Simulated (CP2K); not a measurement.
**C5H12O (1-methoxybutane), step by step**

Wanted: a structure relaxation (PM3), then a short trajectory (PM3) of C5H12O (1-methoxybutane). 

Program for the calculation: CP2K 2026.2.

5 further runs of the same task are left out: 2 that didn't finish, 3 set aside as unsound or not needed.

**The experiment to reproduce.**

CRC Handbook of Chemistry and Physics quotes, for the gas at 298.15 K: heat of formation -61.7 kcal/mol.

The results are compared with them further down.

## Step 1: The structure to begin with

The species is C5H12O (18 atoms), meant as a singlet with charge 0. As SMILES, `CCCCOC`. Geometry: relaxed at GFN2-xTB. This is one conformer, not always the lowest. The run starts from this shape.

Some bond lengths: C1–C2 1.524 Å, C2–C3 1.526 Å, C3–C4 1.524 Å, C4–O5 1.409 Å, O5–C6 1.402 Å, C1–H7 1.087 Å, C1–H8 1.088 Å, C1–H9 1.088 Å, C2–H10 1.092 Å, C2–H11 1.092 Å, C3–H12 1.091 Å, C3–H13 1.091 Å, C4–H14 1.103 Å, C4–H15 1.103 Å, C6–H16 1.088 Å, C6–H17 1.098 Å. Some angles: C1–C2–C3 111.7°, C2–C3–C4 112.0°, C3–C4–O5 108.9°, C4–O5–C6 113.1°, C1–C2–H10 109.5°, C1–C2–H11 109.4°, C3–C2–H10 109.3°, C3–C2–H11 109.3°, C2–C1–H7 110.5°, C2–C1–H8 110.5°.

## Step 2: A geometry optimisation at PM3 (run 1)

Contents of molecule.inp:

```
&GLOBAL
    PROJECT molecule
    RUN_TYPE GEO_OPT
    PRINT_LEVEL LOW
&END GLOBAL

&FORCE_EVAL
    METHOD QS
    &DFT
        ! Quickstep
        &QS
            METHOD PM3
            EPS_DEFAULT 1.0E-10
            &SE
                &COULOMB
                    CUTOFF [angstrom] 50
                    RC_RANGE [angstrom] 0
                &END COULOMB
                &EXCHANGE
                    CUTOFF [angstrom] 50
                    RC_RANGE [angstrom] 0
                &END EXCHANGE
            &END SE
        &END QS
        ! cluster boundary conditions
        &POISSON
            PERIODIC NONE
            POISSON_SOLVER ANALYTIC
        &END POISSON
        &SCF
            SCF_GUESS ATOMIC
            EPS_SCF 1.0E-06
            MAX_SCF 100
            ADDED_MOS 2
            &DIAGONALIZATION
                ALGORITHM STANDARD
            &END DIAGONALIZATION
            &MIXING
                METHOD DIRECT_P_MIXING
                ALPHA 0.4
            &END MIXING
        &END SCF
        ! extra output
        &PRINT
            &MOMENTS
                PERIODIC F
                REFERENCE COM
                MAX_MOMENT 1
            &END MOMENTS
            &MULLIKEN OFF
            &END MULLIKEN
            &HIRSHFELD OFF
            &END HIRSHFELD
        &END PRINT
    &END DFT
    ! structure
    &SUBSYS
        ! vacuum box
        &CELL
            ABC 12.7 12 15
            PERIODIC NONE
        &END CELL
        &COORD
            C     -1.571270    -1.026660     2.270970
            C     -0.330050    -0.481900     1.575150
            C     -0.591220    -0.197220     0.098930
            C      0.648790     0.338870    -0.605930
            O      0.338430     0.575000    -1.960330
            C      1.421090     1.082720    -2.691290
            H     -1.887970    -1.959020     1.809720
            H     -2.390540    -0.314780     2.199970
            H     -1.368710    -1.214130     3.322960
            H     -0.010270     0.438390     2.069470
            H      0.483570    -1.205300     1.665320
            H     -1.393060     0.535420    -0.004820
            H     -0.909380    -1.109760    -0.407540
            H      1.474470    -0.388300    -0.529760
            H      0.983850     1.274040    -0.127650
            H      1.072070     1.224440    -3.712070
            H      1.761940     2.044180    -2.284700
            H      2.268260     0.384020    -2.688410
        &END COORD
        &TOPOLOGY
            &CENTER_COORDINATES
            &END CENTER_COORDINATES
        &END TOPOLOGY
    &END SUBSYS
&END FORCE_EVAL

&MOTION
    &GEO_OPT
        OPTIMIZER LBFGS
        MAX_ITER 100
        MAX_FORCE 4.5E-04
        RMS_FORCE 3.0E-04
    &END GEO_OPT
    ! extra output
    &PRINT
        &TRAJECTORY
            &EACH
                GEO_OPT 1
            &END EACH
        &END TRAJECTORY
        &FORCES ON
            &EACH
                GEO_OPT 1
            &END EACH
        &END FORCES
        &RESTART OFF
        &END RESTART
        &RESTART_HISTORY OFF
        &END RESTART_HISTORY
    &END PRINT
&END MOTION
```

Command:

```console
$ OMP_NUM_THREADS=1 cp2k.psmp -i molecule.inp -o molecule.out
```

Standard output:

```text
CP2K| version string:                                       CP2K version 2026.2
[...]
 GLOBAL| Method name                                                        CP2K
[...]
 GLOBAL| Run type                                                        GEO_OPT
[...]
                             - Atoms:                                         18
[...]
                             - Spherical basis functions:                     36
[...]
 Number of electrons:                                                         38
[...]
     1 P_Mix/Diag. 0.40E+00    0.0     0.81054729       -28.2473658652 -2.82E+01
[...]
  *** SCF run converged in    16 steps ***
[...]
 ENERGY| Total FORCE_EVAL ( QS ) energy [hartree]            -39.388788156130246
[...]
 OPT| Step number                                                              1
[...]
 OPT| Total energy [hartree]                                      -39.3899612173
[...]
 OPT| Step number                                                             11
[...]
 OPT| Total energy [hartree]                                      -39.3908274691
[...]
 OPT| Step number                                                             12
[...]
 OPT| Total energy [hartree]                                      -39.3908313897
[...]
 ***                    GEOMETRY OPTIMIZATION COMPLETED                      ***
[...]
     8 DIIS/Diag.  0.23E-06    0.0     0.00000067       -39.3908313897 -2.04E-11
  *** SCF run converged in     8 steps ***
  Core-core repulsion energy [eV]:                           3419.96872148731745
  Core Hamiltonian energy [eV]:                             -1616.20166085217534
  Two-electron integral energy [eV]:                        -5751.29218801696334
  Electronic energy [eV]:                                   -4491.84775486065701
  Total energy [eV]:                                        -1071.87903337333978
  Atomic reference energy [eV]:                              1069.11909847232619
  Heat of formation [kcal/mol]:                               -63.64561584038294
[...]
 SE_DIPOLE| Moment [Debye]         -1.02854318      -0.17608093      -0.56165261
 SE_DIPOLE| Derivative [a.u.]       0.00000000       0.00000000       0.00000000
 ENERGY| Total FORCE_EVAL ( QS ) energy [hartree]            -39.390831389675242
[...]
```

Run time: 1.1 s. Hardware: 1 thread of Arm Neoverse N1, shared host; peak memory 0.14 GiB.

Steps, from the record of the run:

```tsv
step	energy from the first frame kept (eV)	largest force (eV/Å)
1	0.0000	0.3787
2	-0.0059	0.1962
3	-0.0145	0.1401
4	-0.0173	0.2468
5	-0.0199	0.1358
6	-0.0215	0.0513
7	-0.0219	0.0916
8	-0.0224	0.0556
9	-0.0231	0.0512
10	-0.0234	0.0513
11	-0.0236	0.0447
12	-0.0237	0.0148
13	-0.0237	0.0148
```

After the run. Some bond lengths: C1–C2 1.512 Å, C2–C3 1.521 Å, C3–C4 1.525 Å, C4–O5 1.423 Å, O5–C6 1.403 Å, C1–H7 1.098 Å, C1–H8 1.098 Å, C1–H9 1.097 Å, C2–H10 1.108 Å, C2–H11 1.108 Å, C3–H12 1.109 Å, C3–H13 1.109 Å, C4–H14 1.108 Å, C4–H15 1.108 Å, C6–H16 1.092 Å, C6–H17 1.097 Å. Some angles: C1–C2–C3 111.5°, C2–C3–C4 110.1°, C3–C4–O5 107.5°, C4–O5–C6 113.3°, C1–C2–H10 110.0°, C1–C2–H11 109.9°, C3–C2–H10 109.8°, C3–C2–H11 109.9°, C2–C1–H7 111.6°, C2–C1–H8 111.6°.

## Step 3: A short trajectory at PM3 (NVE dynamics) (run 2)

Contents of calc.inp:

```
&GLOBAL
 PROJECT_NAME calc
 RUN_TYPE MD
 PRINT_LEVEL LOW
 SEED 1378
&END

&FORCE_EVAL
 METHOD QUICKSTEP
 &DFT
  &QS
   METHOD PM3
   EPS_DEFAULT 1.0E-10
   &SE
    &COULOMB
     CUTOFF [angstrom] 50
     RC_RANGE [angstrom] 0
    &END
    &EXCHANGE
     CUTOFF [angstrom] 50
     RC_RANGE [angstrom] 0
    &END
   &END
  &END
  ! cluster boundary conditions
  &POISSON
   PERIODIC NONE
   POISSON_SOLVER ANALYTIC
  &END
  ! SCF settings
  &SCF
   SCF_GUESS ATOMIC
   EPS_SCF 1.0E-06
   MAX_SCF 100
   ADDED_MOS 2
   &DIAGONALIZATION
    ALGORITHM STANDARD
   &END
   &MIXING
    METHOD DIRECT_P_MIXING
    ALPHA 0.4
   &END
  &END
  ! extra output
  &PRINT
   &MOMENTS
    PERIODIC F
    REFERENCE COM
    MAX_MOMENT 1
   &END
   &MULLIKEN OFF
   &END
   &HIRSHFELD OFF
   &END
  &END
 &END
 &SUBSYS
  ! vacuum box
  &CELL
   ABC 12.7 12 15
   PERIODIC NONE
  &END
  &COORD
   C      4.850176     4.938406     9.948306
   C      6.079872     5.478699     9.254725
   C      5.811813     5.759274     7.784488
   C      7.073223     6.294274     7.114283
   O      6.761735     6.533881     5.746969
   C      7.843252     7.041609     5.011147
   H      4.513556     3.995251     9.497852
   H      4.010503     5.643598     9.890158
   H      5.044968     4.744975    11.010809
   H      6.421881     6.405189     9.758089
   H      6.916892     4.758778     9.354050
   H      4.980233     6.485025     7.680911
   H      5.464991     4.836331     7.277727
   H      7.905507     5.566418     7.188504
   H      7.413186     7.233564     7.593942
   H      7.430974     7.159990     4.006374
   H      8.185528     8.010966     5.393809
   H      8.692231     6.347343     4.989836
  &END
  &TOPOLOGY
   &CENTER_COORDINATES
   &END
  &END
 &END
&END

&MOTION
 &MD
  ENSEMBLE NVE
  STEPS 30
  TIMESTEP 1
  TEMPERATURE 800
 &END
 &PRINT
  &TRAJECTORY
   &EACH
    MD 1
   &END
  &END
  &FORCES ON
   &EACH
    MD 1
   &END
  &END
  &RESTART OFF
  &END
  &RESTART_HISTORY OFF
  &END
 &END
&END
```

Command:

```console
$ OMP_NUM_THREADS=1 cp2k.psmp calc.inp > calc.out
```

Standard output:

```text
CP2K| version string:                                       CP2K version 2026.2
[...]
 GLOBAL| Method name                                                        CP2K
[...]
 GLOBAL| Run type                                                             MD
[...]
                             - Atoms:                                         18
[...]
                             - Spherical basis functions:                     36
[...]
 Number of electrons:                                                         38
[...]
     1 P_Mix/Diag. 0.40E+00    0.0     0.81306412       -28.2934340526 -2.83E+01
[...]
  *** SCF run converged in    16 steps ***
[...]
 ENERGY| Total FORCE_EVAL ( QS ) energy [hartree]            -39.390831389558784
[...]
 MD| Step number                                                               1
[...]
    10 DIIS/Diag.  0.88E-07    0.0     0.00000015       -39.3601711592 -1.61E-12
  *** SCF run converged in    10 steps ***
  Core-core repulsion energy [eV]:                           3403.76662511440645
  Core Hamiltonian energy [eV]:                             -1615.33219298909307
  Two-electron integral energy [eV]:                        -5718.95831639604148
  Electronic energy [eV]:                                   -4474.81135118711427
  Total energy [eV]:                                        -1071.04472607270759
  Atomic reference energy [eV]:                              1069.11909847232619
  Heat of formation [kcal/mol]:                               -44.40603090330028
[...]
 SE_DIPOLE| Moment [Debye]         -0.76738293      -0.91541442      -0.66972865
 SE_DIPOLE| Derivative [a.u.]       0.00021666      -0.00019295       0.00018859
 ENERGY| Total FORCE_EVAL ( QS ) energy [hartree]            -39.360171159198757
[...]
 MD| Temperature [K]                             411.726766           524.058974
[...]
```

It took 1.8 s on 1 thread of Arm Neoverse N1, shared host; peak memory 0.14 GiB.

Step by step:

```tsv
step	potential energy change (eV)	largest force (eV/Å)	temperature (K)
0	0.0000	0.0148	800
2	0.4966	4.2886	576
4	0.5477	3.1715	542
6	0.7058	3.0531	468
8	1.0149	3.1019	327
10	0.5622	2.1734	537
12	0.2880	2.2262	664
14	0.5650	4.7373	545
16	0.3158	2.4472	649
18	0.7014	3.1624	474
20	0.8371	3.2373	410
22	0.5071	3.5620	561
24	0.5883	2.9543	525
26	0.6131	3.9890	515
28	0.5211	2.1294	554
30	0.8343	3.0475	412
```

## Step 4: What came out

| quantity | value |
| --- | --- |
| run 1, PM3: total energy at the end | -39.39083 Eh |
| run 1, PM3: dipole moment | 1.19 D |
| run 1, PM3: heat of formation | -63.6 kcal/mol |
| run 2, PM3: potential energy of the last frame | -39.36017 Eh |

What this shows: The optimisation (run 1, PM3) took 12 steps. At PM3: The measured heat of formation at 298 K is -61.7 kcal/mol (CRC Handbook of Chemistry and Physics); the method is off by -2.0 kcal/mol. The run spans only 30 fs, so it is not equilibrated: the temperature averages 518 K over its second half, against 800 K at the start, as kinetic energy flows into the vibrations of a start near a minimum.
